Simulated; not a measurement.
A calculation on 2H MoTe2 returned lattice constant a 3.557 Å, lattice parameter c 15.342 Å, equilibrium volume per atom 28.02 Å³/atom.

For reference: lattice constant a 3.518 Å (measured, 300 K, not corrected to a static lattice; as tabulated in arXiv:1605.07067); lattice parameter c 13.974 Å (measured, 300 K, not corrected to a static lattice; as tabulated in arXiv:1605.07067).

Question: Which level of theory produced these numbers?
A) rVV10
B) PBE-D3(BJ)
C) PBE
D) r²SCAN+SOC

Answer: C, PBE

The others give: PBE-D3(BJ) 3.497 Å, 13.695 Å, 24.17 Å³/atom; rVV10 3.598 Å, 14.221 Å, 26.58 Å³/atom; r²SCAN+SOC 3.565 Å, 14.713 Å, 26.99 Å³/atom.

Unless a cell is named, each level is at its own relaxed cell (PBE 28.02, PBE-D3(BJ) 24.17, r²SCAN+SOC 26.99, rVV10 26.58 Å³/atom).

Caveats: a distance lies near a switch of the dispersion term, which can move the cell (PBE-D3(BJ)); for a layered or molecular solid the relaxed cell lies over 5 % above the published volume, where the minimum can be shallow (r²SCAN+SOC, PBE, rVV10); the cell comes from a level without a dispersion term, which matters for the spacing of layers, chains or molecules (r²SCAN+SOC, PBE). The program's density-functional and Hartree–Fock values are scalar-relativistic unless marked +SOC, with PAW data made under PBE.
